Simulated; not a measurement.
**NH₂O (quartet): correlated methods under varied settings at distance O1–H3 along a hydrogen transfer = 1.437 Å**

Aim: run NH₂O (quartet) at one geometry under a spread of methods, basis sets, frozen cores, active spaces and options, and see what each costs and gives.

Computed with an electronic-structure code, Gaussian basis. Level: the settings change from run to run.

### Step 1. The geometry

The geometry derives from fragments relaxed apart (PBE0/def2-TZVP) and kept rigid, so it is no stationary point. A hydrogen atom is moved between rigid fragments.

4 atoms, charge 0, spin multiplicity 4.

Atoms are counted from 1 here; the program's logs count them from 0.

Bond lengths: O1–H2 0.960 Å, H3–N4 1.119 Å.

### Step 2. HF/cc-pVDZ

Input file in.yaml:

```yaml
crystal:
  periodic: [false, false, false]
  atoms:
    - {symbol: O, position_ang: [-1.155402, -0.029165, 0.000000]}
    - {symbol: H, position_ang: [-1.404711, 0.897410, 0.000000]}
    - {symbol: H, position_ang: [0.281598, -0.029165, 0.000000]}
    - {symbol: N, position_ang: [1.400598, -0.029165, 0.000000]}
basis:
  gaussian: {orbitals: cc-pVDZ}
magnetization: {spin_polarized: false, initial_magnetization: 3}
hamiltonian: {xc: hf}
output: {orbitals: {seedname: orbitals}}
```

The run is started by

```
> dft run in.yaml --threads 1 --pin off --events-out ev --progress --plain --max-ram 2393MiB
```

Output:

```text
Functional definition: HF
  name "HF"
  cite "Fock, Z. Phys. 61, 126 (1930) doi:10.1007/BF01340294"
  parent pbe
  exchange = exact_x
  correlation = 0
354 factors; integrals over basis functions are off by at most 1.4e-3 eV
mean field evaluation 1: about -3542.2042 eV, gradient 3.3e1 eV
mean field evaluation 2: about -3542.2214 eV, gradient 3.3e1 eV
mean field evaluation 4: about -3544.3918 eV, gradient 1.7e1 eV
mean field evaluation 8: about -3546.0442 eV, gradient 4.3e0 eV
mean field evaluation 16: about -3546.3681 eV, gradient 6.1e-3 eV
mean field evaluation 32: about -3546.2696 eV, gradient 2.4e-1 eV
mean field evaluation 64: about -3546.2598 eV, gradient 1.0e0 eV
mean field -3546.36812498 eV, -130.3266247782 hartree, gradient 7.1e-6 eV, S^2 3.750000; 2 other end points of the search recorded, 0 dependent functions left out
reference -3546.36812498 eV, -130.3266247782 hartree; 10, 7 occupied and 28, 31 virtual orbitals, 354 factors
Total energy: -3546.36812498 eV, -130.3266247782 hartree
```

It took 0.27 s on 1 thread of Arm Neoverse V2, shared host.

### Step 3. CCSD/cc-pVDZ

in.yaml: that of step 2 with these lines changed.

```diff
@@ -9,4 +9,6 @@
   gaussian: {orbitals: cc-pVDZ}
-magnetization: {spin_polarized: false, initial_magnetization: 3}
-hamiltonian: {xc: hf}
-output: {orbitals: {seedname: orbitals}}
+magnetization: {spin_polarized: true, initial_magnetization: 3}
+hamiltonian: {xc: {name: r2SCAN}}
+correlation: {method: ccsd, electrons: outside_noble_gas}
+accuracy: high
+scf: {lower_state_search: off}
```

Launched as before.

Output (excerpt; [...] marks lines left out):

```text
Functional definition: r2SCAN
  name "r2SCAN"
  cite "Furness, Kaplan, Ning, Perdew & Sun, J. Phys. Chem. Lett. 11, 8208 (2020) doi:10.1021/acs.jpclett.0c02405"
  cite "Furness, Kaplan, Ning, Perdew & Sun, J. Phys. Chem. Lett. 11, 9248 (2020) doi:10.1021/acs.jpclett.0c03077"
  parent r2scan
[...]
731 factors; integrals over basis functions are off by at most 3.6e-9 eV
[...]
mean field -3562.17874820 eV, -130.9076544648 hartree, gradient 2.2e-8 eV, S^2 3.764929; 0 other end points of the search recorded, 0 dependent functions left out
2 core orbitals not correlated: weight in the atoms' cores, before any rotation towards them, 1.000 or more for the frozen orbitals, at most 0.000 for the correlated occupied ones
reference -3546.15484600 eV, -130.3187869203 hartree; 8, 5 occupied and 28, 31 virtual orbitals, 731 factors
second order -8.05223426 eV of doubles, -0.32469319 eV of singles
cycle   1  -8.51303105 eV  change   -3.0e-1 eV  update   6.4e-2
[...]
cycle  26  -8.83960849 eV  change   -1.0e-9 eV  update  9.6e-10
WARN: these amplitudes may be one of several solutions (largest doubles amplitude 0.06, level shift 0.92 eV)
Total energy: -3554.99445449 eV, -130.6436365407 hartree
Checks for a lower state left out: stability, starts, cluster_reference, orbital_swaps, neighbouring_geometries, increment
```

Wall time 3.4 s (1 thread of Arm Neoverse V2, shared host).

From the report: ⟨S²⟩ of the determinant 3.765 (pure quartet: 3.75); correlation -8.8396 eV; T1 0.021; largest double amplitude 0.06. The orbitals are Kohn-Sham ones, so correlation energy and T1 don't compare with those on Hartree-Fock orbitals. The report flags that the cluster equations may have other roots.

### Step 4. MP2 on UHF/6-31G

in.yaml: that of step 3 with these lines changed.

```diff
@@ -8,7 +8,6 @@
 basis:
-  gaussian: {orbitals: cc-pVDZ}
+  gaussian: {orbitals: 6-31G}
 magnetization: {spin_polarized: true, initial_magnetization: 3}
-hamiltonian: {xc: {name: r2SCAN}}
-correlation: {method: ccsd, electrons: outside_noble_gas}
-accuracy: high
-scf: {lower_state_search: off}
+hamiltonian: {pseudopotentials: {relativity: none}}
+correlation: {method: mp2, electrons: outside_noble_gas}
+scf: {lower_state_search: full}
```

The command is unchanged.

Output (excerpt; [...] marks lines left out):

```text
Functional definition: HF
  name "HF"
  cite "Fock, Z. Phys. 61, 126 (1930) doi:10.1007/BF01340294"
  parent pbe
[...]
271 factors; integrals over basis functions are off by at most 3.4e-4 eV
[...]
mean field -3545.38435038 eV, -130.2904717285 hartree, gradient 3.5e-6 eV, S^2 3.801891; 17 other end points of the search recorded, 0 dependent functions left out
2 core orbitals not correlated: weight in the atoms' cores, before any rotation towards them, 1.000 or more for the frozen orbitals, at most 0.000 for the correlated occupied ones
reference -3545.38435038 eV, -130.2904717285 hartree; 8, 5 occupied and 12, 15 virtual orbitals, 271 factors
second order -4.17279535 eV of doubles, -0.00000000 eV of singles
Total energy: -3549.55714573 eV, -130.4438191293 hartree
```

Wall time 0.36 s (1 thread of Arm Neoverse V2, shared host).

From the report: ⟨S²⟩ of the determinant 3.802 (pure quartet: 3.75).

### Step 5. CCSD(T) on ROHF/cc-pVDZ

Input file in.yaml:

```yaml
crystal:
  periodic: [false, false, false]
  atoms:
    - {symbol: O, position_ang: [-1.155402, -0.029165, 0.000000]}
    - {symbol: H, position_ang: [-1.404711, 0.897410, 0.000000]}
    - {symbol: H, position_ang: [0.281598, -0.029165, 0.000000]}
    - {symbol: N, position_ang: [1.400598, -0.029165, 0.000000]}
basis:
  gaussian: {orbitals: cc-pVDZ}
magnetization: {spin_polarized: false, initial_magnetization: 3}
correlation: {method: ccsd_t, electrons: outside_noble_gas}
accuracy: high
```

The command is unchanged.

Output (excerpt; [...] marks lines left out):

```text
Functional definition: HF
  name "HF"
  cite "Fock, Z. Phys. 61, 126 (1930) doi:10.1007/BF01340294"
  parent pbe
[...]
731 factors; integrals over basis functions are off by at most 3.6e-9 eV
[...]
mean field -3546.36815264 eV, -130.3266257950 hartree, gradient 5.1e-8 eV, S^2 3.750000; 9 other end points of the search recorded, 0 dependent functions left out
[...]
determinant -3546.36815264 eV, -130.3266257950 hartree, with singles and doubles -3555.03276313 eV, -130.6450443573 hartree
determinant -3546.16998907 eV, -130.3193434181 hartree, with singles and doubles -3554.41670799 eV, -130.6224047483 hartree
determinant -3543.26370201 eV, -130.2125393384 hartree, with singles and doubles -3551.51799569 eV, -130.5158790362 hartree
determinant -3543.23626660 eV, -130.2115311057 hartree, with singles and doubles -3551.50541237 eV, -130.5154166078 hartree
2 core orbitals not correlated: weight in the atoms' cores, before any rotation towards them, 1.000 or more for the frozen orbitals, at most 0.000 for the correlated occupied ones
reference -3546.36815264 eV, -130.3266257950 hartree; 8, 5 occupied and 28, 31 virtual orbitals, 731 factors
second order -7.41150515 eV of doubles, -0.23206950 eV of singles
cycle   1  -8.66544648 eV  change   -8.4e-4 eV  update   2.9e-3
[...]
cycle  24  -8.67064792 eV  change  -6.0e-10 eV  update  2.7e-10
perturbative correction -0.15212402 eV, -0.0055904546 hartree
Total energy: -3555.19092458 eV, -130.6508566833 hartree
```

Run time: 3.7 s. Hardware: 1 thread of Arm Neoverse V2, shared host.

From the report: correlation -8.8228 eV; T1 0.043; largest double amplitude 0.06.

### Step 6. CCSD/def2-mTZVP

Input file in.yaml:

```yaml
crystal:
  periodic: [false, false, false]
  atoms:
    - {symbol: O, position_ang: [-1.155402, -0.029165, 0.000000]}
    - {symbol: H, position_ang: [-1.404711, 0.897410, 0.000000]}
    - {symbol: H, position_ang: [0.281598, -0.029165, 0.000000]}
    - {symbol: N, position_ang: [1.400598, -0.029165, 0.000000]}
basis:
  gaussian: {orbitals: def2-mTZVP}
magnetization: {spin_polarized: true, initial_magnetization: 3}
hamiltonian: {xc: {name: PBE0}, pseudopotentials: {relativity: none}}
correlation: {method: ccsd, electrons: outside_noble_gas}
scf: {lower_state_search: light}
```

Launched as before.

Output (excerpt; [...] marks lines left out):

```text
Functional definition: PBE0
  name "PBE0"
  cite "Adamo & Barone, J. Chem. Phys. 110, 6158 (1999) doi:10.1063/1.478522"
  cite "Perdew, Burke & Ernzerhof, Phys. Rev. Lett. 77, 3865 (1996) doi:10.1103/PhysRevLett.77.3865"
  parent pbe
[...]
437 factors; integrals over basis functions are off by at most 1.2e-3 eV
[...]
mean field -3560.99974343 eV, -130.8643268387 hartree, gradient 2.5e-6 eV, S^2 3.766396; 4 other end points of the search recorded, 0 dependent functions left out
2 core orbitals not correlated: weight in the atoms' cores, before any rotation towards them, 1.000 or more for the frozen orbitals, at most 0.000 for the correlated occupied ones
reference -3547.13000982 eV, -130.3546235300 hartree; 8, 5 occupied and 39, 42 virtual orbitals, 437 factors
second order -8.48098584 eV of doubles, -0.30493860 eV of singles
cycle   1  -8.77165789 eV  change    1.9e-2 eV  update   8.0e-2
[...]
cycle  12  -9.12321700 eV  change    1.3e-6 eV  update   8.9e-6
Total energy: -3556.25322683 eV, -130.6898955709 hartree
```

Run time: 2.8 s. Hardware: 1 thread of Arm Neoverse V2, shared host.

From the report: ⟨S²⟩ of the determinant 3.766 (pure quartet: 3.75); correlation -9.1232 eV; T1 0.010; largest double amplitude 0.05. The orbitals are Kohn-Sham ones, so correlation energy and T1 don't compare with those on Hartree-Fock orbitals.

### Step 7. BCCD/6-31++G**

Input file in.yaml:

```yaml
crystal:
  periodic: [false, false, false]
  atoms:
    - {symbol: O, position_ang: [-1.155402, -0.029165, 0.000000]}
    - {symbol: H, position_ang: [-1.404711, 0.897410, 0.000000]}
    - {symbol: H, position_ang: [0.281598, -0.029165, 0.000000]}
    - {symbol: N, position_ang: [1.400598, -0.029165, 0.000000]}
basis:
  gaussian: {orbitals: "6-31++G**", point_charges: [{charge: 1.00, position_ang: [5.088, 0.615, 0.119]}]}
magnetization: {spin_polarized: false, initial_magnetization: 3}
hamiltonian: {xc: {name: PBE}}
correlation: {method: bccd, electrons: outside_noble_gas}
output: {forces: true}
```

Launched as before.

Output (excerpt; [...] marks lines left out):

```text
Functional definition: PBE
  name "PBE"
  cite "Perdew, Burke & Ernzerhof, Phys. Rev. Lett. 77, 3865 (1996) doi:10.1103/PhysRevLett.77.3865"
  parent pbe
[...]
457 factors; integrals over basis functions are off by at most 1.3e-3 eV
[...]
mean field -3560.10684530 eV, -130.8315134378 hartree, gradient 5.6e-6 eV, S^2 3.750000; 6 other end points of the search recorded, 0 dependent functions left out
[...]
2 core orbitals not correlated: weight in the atoms' cores, before any rotation towards them, 1.000 or more for the frozen orbitals, at most 0.000 for the correlated occupied ones
reference -3545.52721965 eV, -130.2957220776 hartree; 8, 5 occupied and 40, 43 virtual orbitals, 457 factors
second order -8.57161900 eV of doubles, -0.83784429 eV of singles
cycle   1  -9.29547036 eV  change    1.4e-1 eV  update   9.7e-2
[...]
cycle  26  -9.68199947 eV  change   -1.2e-7 eV  update   1.4e-7
[...]
Total energy: -3555.20921912 eV, -130.6515289954 hartree
Atom 0 at    -1.155402    -0.029165     0.000000 Å, force     0.097135    -0.832575     0.002508 eV/Å
Atom 1 at    -1.404711     0.897410     0.000000 Å, force    -0.321342     0.885446    -0.002572 eV/Å
Atom 2 at     0.281598    -0.029165     0.000000 Å, force     0.971928    -0.155754    -0.006263 eV/Å
Atom 3 at     1.400598    -0.029165     0.000000 Å, force    -0.555885     0.167894     0.014637 eV/Å
Dipole moment:    -0.469814     0.352852    -0.002467 e Å
```

Wall time 13 s (1 thread of Arm Neoverse V2, shared host).

From the report: correlation -9.6820 eV; largest double amplitude 0.05.

### Step 8. BCCD on UHF/6-31++G**

Input file in.yaml:

```yaml
crystal:
  periodic: [false, false, false]
  atoms:
    - {symbol: O, position_ang: [-1.155402, -0.029165, 0.000000]}
    - {symbol: H, position_ang: [-1.404711, 0.897410, 0.000000]}
    - {symbol: H, position_ang: [0.281598, -0.029165, 0.000000]}
    - {symbol: N, position_ang: [1.400598, -0.029165, 0.000000]}
basis:
  gaussian: {orbitals: "6-31++G**", point_charges: [{charge: 1.00, position_ang: [6.083, 0.883, 0.307]}]}
magnetization: {spin_polarized: true, initial_magnetization: 3}
correlation: {method: bccd, electrons: valence}
accuracy: high
output: {forces: true}
```

The command is unchanged.

Output (excerpt; [...] marks lines left out):

```text
Functional definition: HF
  name "HF"
  cite "Fock, Z. Phys. 61, 126 (1930) doi:10.1007/BF01340294"
  parent pbe
[...]
912 factors; integrals over basis functions are off by at most 3.6e-9 eV
[...]
mean field -3546.92508643 eV, -130.3470927340 hartree, gradient 3.1e-8 eV, S^2 3.794198; 8 other end points of the search recorded, 0 dependent functions left out
determinant -3546.92508643 eV, -130.3470927340 hartree, with singles and doubles -3555.08324239 eV, -130.6468994358 hartree
determinant -3546.72267954 eV, -130.3396544180 hartree, with singles and doubles -3554.65202776 eV, -130.6310525906 hartree
determinant -3543.87708618 eV, -130.2350807910 hartree, with singles and doubles -3551.93630890 eV, -130.5312517631 hartree
determinant -3543.83089940 eV, -130.2333834580 hartree, with singles and doubles -3551.87460888 eV, -130.5289843293 hartree
[...]
2 core orbitals not correlated: weight in the atoms' cores, before any rotation towards them, 1.000 or more for the frozen orbitals, at most 0.000 for the correlated occupied ones
reference -3546.92508643 eV, -130.3470927340 hartree; 8, 5 occupied and 40, 43 virtual orbitals, 912 factors
second order -7.25094190 eV of doubles, -0.00000000 eV of singles
cycle   1  -8.20468864 eV  change    2.6e-2 eV  update   1.3e-2
[...]
cycle  30  -8.20657061 eV  change   5.8e-10 eV  update   1.2e-9
[...]
Total energy: -3555.13165704 eV, -130.6486786415 hartree
Atom 0 at    -1.155402    -0.029165     0.000000 Å, force     0.207189    -0.862816     0.004806 eV/Å
Atom 1 at    -1.404711     0.897410     0.000000 Å, force    -0.237930     0.869556    -0.004226 eV/Å
Atom 2 at     0.281598    -0.029165     0.000000 Å, force     0.571200    -0.089214    -0.008372 eV/Å
Atom 3 at     1.400598    -0.029165     0.000000 Å, force    -0.468640     0.114890     0.014410 eV/Å
Dipole moment:    -0.364192     0.354546    -0.003109 e Å
```

It took 29 s on 1 thread of Arm Neoverse V2, shared host; peak memory 0.41 GiB.

From the report: ⟨S²⟩ of the determinant 3.794 (pure quartet: 3.75); correlation -8.2066 eV; largest double amplitude 0.06.

### Step 9. The runs in one table

Where basis and cores are those of an earlier UCCSDT(Q)/cc-pVDZ run (-3555.2324 eV), and the state is the same kind, the miss against it is given. † marks a result that the program doubts.

| level | correlated | functions | energy (eV) | from UCCSDT(Q) (meV) | time |
| --- | --- | --- | --- | --- | --- |
| HF/cc-pVDZ |  | 38 | -3546.3681 | 8864.2 | 0.27 s |
| CCSD/cc-pVDZ (on r2SCAN orbitals) † | outside noble gas | 38 | -3554.9945 | 237.9 | 3.4 s |
| MP2 on UHF/6-31G | outside noble gas | 22 | -3549.5571 |  | 0.36 s |
| CCSD(T) on ROHF/cc-pVDZ | outside noble gas | 38 | -3555.1909 | 41.4 | 3.7 s |
| CCSD/def2-mTZVP (on PBE0 orbitals) | outside noble gas | 49 | -3556.2532 |  | 2.8 s |
| BCCD/6-31++G** (beside a point charge, on PBE orbitals) | outside noble gas | 50 | -3555.2092 |  | 13 s |
| BCCD on UHF/6-31++G** (beside a point charge) | valence | 50 | -3555.1317 |  | 29 s |

### Step 10. What came out

| quantity | value |
| --- | --- |
| runs | 7 |
| quickest | HF/cc-pVDZ, 0.27 s |
| slowest | BCCD on UHF/6-31++G** (beside a point charge), 29 s |

Total energies in different bases, with other cores or another treatment of relativity can't be set against each other. BCCD on UHF/6-31++G** (beside a point charge) took 106 times as long as HF/cc-pVDZ; the jobs differ in more than the method. Among the correlated runs with a miss given, it spans +41 to +238 meV. Hartree-Fock, CASSCF and CASCI lack dynamic correlation by design, so their misses are mostly that. Cores frozen from Kohn-Sham orbitals shift the total energy.
